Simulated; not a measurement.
According to PBE in a plane-wave PAW code, Ga2O3 in the monoclinic phase (C2/m; Pearson symbol mS20) relaxes to a = 12.455 Å, b = 3.083 Å, c = 5.877 Å, β = 103.7°. Ga on 4i has 6 nearest neighbours from 1.97 Å (octahedral); Ga on 4i has 4 nearest neighbours from 1.86 Å (tetrahedral); O on 4i has 3 nearest neighbours from 1.86 Å (trigonal planar). Its formation energy from the elements is -1.81 eV/atom, with no fitted shifts.

The Kohn–Sham gap is 2.01 eV (smallest direct gap 2.04 eV).

Measured, for comparison: gap (eV) 4.85 [ARPES, indirect, as cited; room temperature; as given in Kelsey A. Mengle, Guangsha Shi, Dylan Bayerl et al., Applied Physics Letters (2016), arXiv:1902.02681] against 2.01 (no spin–orbit coupling). The calculation is for a static lattice.

The PBE relaxation kept the symmetry of its start. The references are the lowest solids computed at this level, not always the standard phases (solids in place of the gases). Scalar-relativistic: spin–orbit coupling is off unless named, which matters more the heavier the elements.

Potentials: the earlier of the program's two PAW sets.
